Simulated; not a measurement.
# B2H2 (triplet): correlated methods under varied settings at scale of all distances = 2.375, part 2 of 2

Gaussian basis; the settings change from run to run.

## (7) CCSD on ROHF/def2-SVP

Input file in.yaml:

```yaml
crystal:
  periodic: [false, false, false]
  atoms:
    - {symbol: B, position_ang: [0.000000, 0.000000, 1.604616]}
    - {symbol: B, position_ang: [0.000000, 0.000000, -2.159953]}
    - {symbol: H, position_ang: [0.000000, 2.488686, 2.978226]}
    - {symbol: H, position_ang: [0.000000, -2.488686, 2.978226]}
basis:
  gaussian: {orbitals: def2-SVP, fitting: {mean_field: def2-universal-jkfit}}
magnetization: {spin_polarized: false, initial_magnetization: 2}
correlation: {method: ccsd, electrons: valence}
```

Started as:

```
dft run in.yaml --threads 1 --pin off --events-out ev --progress --plain --max-ram 2393MiB
```

What it wrote (excerpt; [...] marks lines left out):

```text
Functional definition: HF
  name "HF"
  cite "Fock, Z. Phys. 61, 126 (1930) doi:10.1007/BF01340294"
  parent pbe
[...]
186 factors; integrals over basis functions are off by at most 6.3e-1 eV
[...]
mean field -1358.53280451 eV, -49.9251597190 hartree, gradient 1.3e-6 eV, S^2 2.000000; 29 other end points of the search recorded, 0 dependent functions left out
[...]
determinant -1358.53280451 eV, -49.9251597190 hartree, with singles and doubles -1363.85417516 eV, -50.1207164837 hartree
determinant -1358.47255559 eV, -49.9229456120 hartree, with singles and doubles -1363.84700207 eV, -50.1204528774 hartree
determinant -1358.45559290 eV, -49.9223222447 hartree, with singles and doubles -1363.82985576 eV, -50.1198227620 hartree
determinant -1357.94238963 eV, -49.9034623725 hartree, with singles and doubles -1363.41847366 eV, -50.1047047489 hartree
[...]
determinant -1357.27176591 eV, -49.8788174052 hartree, with singles and doubles -1363.79493007 eV, -50.1185392666 hartree
determinant -1356.52305515 eV, -49.8513027924 hartree, with singles and doubles -1363.83710080 eV, -50.1200890124 hartree
determinant -1356.52305515 eV, -49.8513027924 hartree, with singles and doubles -1363.87599704 eV, -50.1215184228 hartree
unrestricted determinant -1360.62257883 eV, -50.0019575088 hartree, S^2 2.9127
2 core orbitals not correlated: weight in the atoms' cores, before any rotation towards them, 1.000 or more for the frozen orbitals, at most 0.000 for the correlated occupied ones
reference -1358.53280451 eV, -49.9251597190 hartree; 5, 3 occupied and 31, 33 virtual orbitals, 186 factors
second order -3.14340859 eV of doubles, -0.05678560 eV of singles
cycle   1  -4.06518443 eV  change   -9.9e-1 eV  update   1.6e-1
[...]
cycle  46  -5.32060440 eV  change    2.3e-6 eV  update   8.4e-6
WARN: these amplitudes may be one of several solutions (largest doubles amplitude 0.40, level shift 0.66 eV)
Total energy: -1363.85340891 eV, -50.1206883244 hartree
```

It took 11 s on 1 thread of Arm Neoverse V2, shared host.

From the report: correlation -5.3206 eV; T1 0.093; largest double amplitude 0.40. The report flags that the cluster equations may have other roots.

## (8) CCSDT(Q)/B on UHF/6-31G

Input file in.yaml:

```yaml
crystal:
  periodic: [false, false, false]
  atoms:
    - {symbol: B, position_ang: [0.000000, 0.000000, 1.604616]}
    - {symbol: B, position_ang: [0.000000, 0.000000, -2.159953]}
    - {symbol: H, position_ang: [0.000000, 2.488686, 2.978226]}
    - {symbol: H, position_ang: [0.000000, -2.488686, 2.978226]}
basis:
  gaussian: {orbitals: 6-31G}
magnetization: {spin_polarized: true, initial_magnetization: 2}
correlation: {method: ccsdt_q_b, electrons: outside_noble_gas}
accuracy: high
```

The command is unchanged.

What it wrote (excerpt; [...] marks lines left out):

```text
Functional definition: HF
  name "HF"
  cite "Fock, Z. Phys. 61, 126 (1930) doi:10.1007/BF01340294"
  parent pbe
[...]
505 factors; integrals over basis functions are off by at most 5.0e-9 eV
[...]
mean field -1361.66070615 eV, -50.0401079842 hartree, gradient 2.2e-8 eV, S^2 2.898752; 48 other end points of the search recorded, 0 dependent functions left out
determinant -1361.66070615 eV, -50.0401079842 hartree, with singles and doubles -1364.07855300 eV, -50.1289622172 hartree
determinant -1361.63524034 eV, -50.0391721331 hartree, with singles and doubles -1364.02804290 eV, -50.1271060051 hartree
determinant -1361.62430289 eV, -50.0387701890 hartree, with singles and doubles -1364.01723696 eV, -50.1267088941 hartree
determinant -1361.61884583 eV, -50.0385696459 hartree, with singles and doubles -1363.97310260 eV, -50.1250869865 hartree
[...]
determinant -1361.31750766 eV, -50.0274956722 hartree, with singles and doubles -1363.60631564 eV, -50.1116078144 hartree
determinant -1361.28329266 eV, -50.0262382943 hartree, with singles and doubles -1363.57186958 eV, -50.1103419448 hartree
determinant -1361.27284073 eV, -50.0258541928 hartree, with singles and doubles -1363.56246284 eV, -50.1099962536 hartree
determinant -1358.93126217 eV, -49.9398027681 hartree, with singles and doubles -1363.82095127 eV, -50.1194955283 hartree
2 core orbitals not correlated: weight in the atoms' cores, before any rotation towards them, 1.000 or more for the frozen orbitals, at most 0.000 for the correlated occupied ones
reference -1361.66070615 eV, -50.0401079842 hartree; 5, 3 occupied and 15, 17 virtual orbitals, 505 factors
second order -1.30731511 eV of doubles, -0.00000000 eV of singles
cycle   1  -1.86692612 eV  change   -5.6e-1 eV  update   9.0e-2
[...]
cycle 121  -2.65119474 eV  change  -8.6e-11 eV  update  9.0e-10
perturbative correction -0.00333960 eV, -0.0001227280 hartree
Total energy: -1364.31524049 eV, -50.1376603219 hartree
```

Run time: 15 s. Hardware: 1 thread of Arm Neoverse V2, shared host.

From the report: ⟨S²⟩ of the determinant 2.899 (pure triplet: 2.00); correlation -2.6545 eV; T1 0.075; largest double amplitude 0.38. The determinant is far from a pure spin state, so its energy mixes those of several spin states (harmless only where they are near-degenerate, as at dissociation).

## (9) CCSDT on UHF/6-31G*

Edit in.yaml of step 8 so:

```diff
@@ -8,5 +8,5 @@
 basis:
-  gaussian: {orbitals: 6-31G}
+  gaussian: {orbitals: "6-31G*"}
 magnetization: {spin_polarized: true, initial_magnetization: 2}
-correlation: {method: ccsdt_q_b, electrons: outside_noble_gas}
-accuracy: high
+correlation: {method: ccsdt, electrons: all}
+scf: {lower_state_search: off}
```

Launched as before.

What it wrote (excerpt; [...] marks lines left out):

```text
Functional definition: HF
  name "HF"
  cite "Fock, Z. Phys. 61, 126 (1930) doi:10.1007/BF01340294"
  parent pbe
[...]
559 factors; integrals over basis functions are off by at most 9.0e-8 eV
[...]
mean field -1361.79558817 eV, -50.0450648071 hartree, gradient 7.4e-7 eV, S^2 2.909532; 0 other end points of the search recorded, 0 dependent functions left out
reference -1361.79558817 eV, -50.0450648071 hartree; 7, 5 occupied and 27, 29 virtual orbitals, 559 factors
second order -2.25194332 eV of doubles, -0.00000000 eV of singles
cycle   1  -2.88671269 eV  change   -6.3e-1 eV  update   8.5e-2
[...]
cycle  66  -3.64931734 eV  change   -4.6e-7 eV  update   7.3e-7
Total energy: -1365.44490551 eV, -50.1791747458 hartree
Checks for a lower state left out: stability, starts, cluster_reference, orbital_swaps, neighbouring_geometries, increment
```

Wall time 20 s (1 thread of Arm Neoverse V2, shared host).

From the report: ⟨S²⟩ of the determinant 2.910 (pure triplet: 2.00); correlation -3.6493 eV; T1 0.056; largest double amplitude 0.38. The determinant is far from a pure spin state, so its energy mixes those of several spin states (harmless only where they are near-degenerate, as at dissociation).

## (10) CCSDT(Q) on UHF/cc-pVDZ

Edit in.yaml of step 9 so:

```diff
@@ -8,5 +8,5 @@
 basis:
-  gaussian: {orbitals: "6-31G*"}
+  gaussian: {orbitals: cc-pVDZ}
 magnetization: {spin_polarized: true, initial_magnetization: 2}
-correlation: {method: ccsdt, electrons: all}
-scf: {lower_state_search: off}
+hamiltonian: {pseudopotentials: {relativity: scalar}}
+correlation: {method: ccsdt_q, electrons: valence}
```

The command is unchanged.

What it wrote (excerpt; [...] marks lines left out):

```text
Functional definition: HF
  name "HF"
  cite "Fock, Z. Phys. 61, 126 (1930) doi:10.1007/BF01340294"
  parent pbe
[...]
652 factors; integrals over basis functions are off by at most 1.6e-7 eV
[...]
mean field -1362.58926856 eV, -50.0742320233 hartree, gradient 3.8e-6 eV, S^2 2.912460; 45 other end points of the search recorded, 0 dependent functions left out
determinant -1362.58926856 eV, -50.0742320233 hartree, with singles and doubles -1365.92920215 eV, -50.1969723188 hartree
determinant -1362.57632054 eV, -50.0737561924 hartree, with singles and doubles -1365.89827660 eV, -50.1958358259 hartree
determinant -1362.56335331 eV, -50.0732796554 hartree, with singles and doubles -1365.84695585 eV, -50.1939498233 hartree
determinant -1362.56293118 eV, -50.0732641425 hartree, with singles and doubles -1365.88612222 eV, -50.1953891609 hartree
[...]
determinant -1362.22980338 eV, -50.0610219218 hartree, with singles and doubles -1365.45715348 eV, -50.1796248504 hartree
determinant -1362.21659234 eV, -50.0605364249 hartree, with singles and doubles -1365.44595252 eV, -50.1792132226 hartree
determinant -1359.93608314 eV, -49.9767292576 hartree, with singles and doubles -1365.44817274 eV, -50.1792948142 hartree
2 core orbitals not correlated: weight in the atoms' cores, before any rotation towards them, 1.000 or more for the frozen orbitals, at most 0.000 for the correlated occupied ones
reference -1362.58926856 eV, -50.0742320233 hartree; 5, 3 occupied and 31, 33 virtual orbitals, 652 factors
second order -2.07380136 eV of doubles, -0.00000000 eV of singles
cycle   1  -2.78504295 eV  change   -7.1e-1 eV  update   9.2e-2
[...]
cycle  62  -3.61757603 eV  change   -2.1e-9 eV  update   8.3e-7
perturbative correction -0.01082824 eV, -0.0003979304 hartree
Total energy: -1366.21767283 eV, -50.2075734208 hartree
Relativity: scalar
```

Wall time 40 s (1 thread of Arm Neoverse V2, shared host).

From the report: ⟨S²⟩ of the determinant 2.912 (pure triplet: 2.00); correlation -3.6284 eV; T1 0.075; largest double amplitude 0.35. The determinant is far from a pure spin state, so its energy mixes those of several spin states (harmless only where they are near-degenerate, as at dissociation).

## (11) All runs side by side

Where basis and cores are those of an earlier FCI/6-31G run (-1364.3162 eV), and the state is the same kind, the miss against it is given. † marks a result that the program doubts.

```csv
level,correlated,functions,energy (eV),from FCI (meV),time
"MRCISD+Q(relaxed)(6,5)/6-31G (excited root 1 of an average)",all,22,-1364.0700,,2.5 s
HF/6-31G †,,22,-1359.6145,4701.7,0.27 s
CCSDT(Q)/B on UHF/6-31G,outside noble gas,22,-1364.3152,0.9,6.5 s
"MRCISD+Q(8,5)/6-31G",outside noble gas,22,-1364.6421,-325.9,0.69 s
"MRCISD+Q(relaxed)(6,4)/6-31G †",all,22,-1364.7021,,1.1 s
CCSD on ROHF/def2-SVP †,valence,38,-1363.8534,,11 s
CCSDT(Q)/B on UHF/6-31G,outside noble gas,22,-1364.3152,0.9,15 s
CCSDT on UHF/6-31G*,all,34,-1365.4449,,20 s
CCSDT(Q) on UHF/cc-pVDZ (relativity set),valence,38,-1366.2177,,40 s
```

## (12) What came out

What follows sums up all 2 parts.

| quantity | value |
| --- | --- |
| runs | 9 |
| quickest | HF/6-31G †, 0.27 s |
| slowest | CCSDT(Q) on UHF/cc-pVDZ (relativity set), 40 s |

What this shows: Total energies in different bases, with other cores or another treatment of relativity can't be set against each other. CCSDT(Q) on UHF/cc-pVDZ (relativity set) took 146 times as long as HF/6-31G †; the jobs differ in more than the method. Among the correlated runs with a miss given, it spans -326 to +1 meV. Hartree-Fock, CASSCF and CASCI lack dynamic correlation by design.
